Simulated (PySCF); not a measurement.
**The bond of P₂, level by level**

What are the lowest state that PBE0 finds, the bond length, vibrational wavenumber and bond energy of P₂, and how much do these hang on the method?

Method: P def2-TZVPPD, no relativity; program: PySCF 2.14.0.

### 1 The job

Settings of the job:

```
atoms                         : P, P
charge                        : 0
basis                         : P def2-TZVPPD
Hamiltonian                   : no relativity
basis functions               : 96
electrons treated             : 30
masses in u                   : 30.9738, 30.9738
levels                        : PBE0, PBE, r²SCAN, PBEsol, r²SCAN0, BHandHLYP, M06-2X, M06-L, ωB97X, HF, MP2, SCS-MP2, CCSD, CCSD(T)
grid                          : 80 radial by 434 angular points
occupations                   : held fixed by the projection of orbital angular momentum
dissociation limit            : P + P, each in its ground configuration
starting distance in angstrom : 2.130
values of 2S to try           : 0, 2, 4
```

Command:

```console
OMP_NUM_THREADS=2 python dia.py task.json out
```

After this run come: PBE0 along the bond; Higher solutions at PBE0; PBE; r²SCAN (meta-GGA); PBEsol (GGA); r²SCAN0 (hybrid meta-GGA); BHandHLYP; M06-2X (hybrid meta-GGA); M06-L; ωB97X (range-separated hybrid); RHF (mean field); MP2 and coupled cluster.

Before running it: what results should come out? Wanted: for each run, Re; ωe; De.

The runs gave:

Lowest PBE0 solution found, without spin–orbit coupling: ¹Σg⁺ (singlet), closed shell. State 2 has its PBE0 minimum 2.31 eV higher. State 3 has its PBE0 minimum 3.43 eV higher. The other levels ran on the lowest alone.

| level | Re (Å) | ωe (cm⁻¹) | De (eV) |
| --- | --- | --- | --- |
| RHF | 1.851 | 916 | 1.70 |
| RHF-MP2 | 1.918 | 736 | 4.75 |
| RHF-SCS-MP2 | 1.913 | 750 | 4.84 |
| RHF-CCSD | 1.892 | 814 | 4.22 |
| RHF-CCSD(T) | 1.908 | 776 | 4.61 |
| PBE | 1.904 | 784 | 5.30 |
| PBEsol | 1.899 | 791 | 5.62 |
| r²SCAN | 1.890 | 814 | 4.90 |
| M06-L | 1.887 | 820 | 5.04 |
| PBE0 | 1.881 | 834 | 4.85 |
| r²SCAN0 | 1.874 | 850 | 4.55 |
| BHandHLYP | 1.865 | 866 | 4.51 |
| M06-2X | 1.872 | 855 | 5.18 |
| ωB97X | 1.861 | 882 | 4.97 |
| measured | 1.8934 | 780.77 | n/a |

De is counted to P + P in their ground configurations.

Measured values: Huber and Herzberg, Constants of Diatomic Molecules, 1979.

Differences from the measured constants:

| level | Re (mÅ) | ωe (%) |
| --- | --- | --- |
| RHF | -43 | +17.3 |
| RHF-MP2 | +24 | -5.7 |
| RHF-SCS-MP2 | +19 | -3.9 |
| RHF-CCSD | -1 | +4.3 |
| RHF-CCSD(T) | +15 | -0.6 |
| PBE | +11 | +0.4 |
| PBEsol | +6 | +1.3 |
| r²SCAN | -4 | +4.3 |
| M06-L | -6 | +5.1 |
| PBE0 | -12 | +6.8 |
| r²SCAN0 | -20 | +8.8 |
| BHandHLYP | -29 | +10.9 |
| M06-2X | -22 | +9.6 |
| ωB97X | -33 | +12.9 |

In words: Against the measured constants, the bond length is nearest at RHF-CCSD (-1 mÅ) and farthest at RHF (-43 mÅ); the wavenumber is nearest at PBE (+0.4 %) and farthest at RHF (+17.3 %). Hartree–Fock makes the bond too short and too stiff against this reference, as it mostly does. Of the levels with a De here, RHF gives the least (1.70 eV) and PBEsol the most (5.62 eV).

Correlated steps freeze 10 core orbitals.

**Sources of the measured values.**

Huber and Herzberg, Constants of Diatomic Molecules, 1979 reports, for the gas: bond length Re 1.8934 Å; harmonic wavenumber ωe 780.77 cm⁻¹.
